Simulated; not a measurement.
Question: Al (fcc (Cu type), space group No. 225) is relaxed with PBEsol (plane waves, PAW). What lattice parameters of the conventional cell result?

Answer: a = 4.014 Å.

Measured, for comparison: a (Å) 4.018 [static lattice; 0 K; as given in Daniel Mejia-Rodriguez, S. B. Trickey, Physical review. B. (2018), arXiv:1807.09216] against 4.014. The calculation is for a static lattice.

Space group Fm-3m (fcc (Cu type)). The PBEsol relaxation kept the symmetry of its start.

Potentials: the later of the program's two PAW sets.
